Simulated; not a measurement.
In plane-wave PAW PBE+D3(BJ), Li in the bcc (W type) structure (Im-3m) relaxes to a = 3.322 Å.

Electronic character: metallic (no gap).

An equation-of-state fit gives a bulk modulus of 156 kbar. The relaxed-ion elastic constants in GPa are C11 = 16.4, C12 = 15.2, C44 = 11.7.

Measured, for comparison: a (Å) 3.449 [static lattice; 0 K; as given in Gábor I. Csonka, John P. Perdew, Adrienn Ruzsinszky et al., Physical Review B (2009), arXiv:0903.4037] against 3.322; B₀ (GPa) 13.8 [static lattice; 0 K; as given in H. Levämäki, M. P. J. Punkkinen, K. Kokko et al., Physical Review B (2014), arXiv:1402.3671] against 15.6; C11 (GPa) 14.7 [temperature not stated; as given in arXiv:1601.06701] against 16.4. The calculation is for a static lattice.

Symmetry was held in the PBE+D3(BJ) relaxation. The pairwise dispersion correction was not fitted to metals. As this level gives no gap, shear constants depend on the k-mesh and smearing (Fermi–Dirac, 0.1 eV here).

Potentials: the later of the program's two PAW sets.
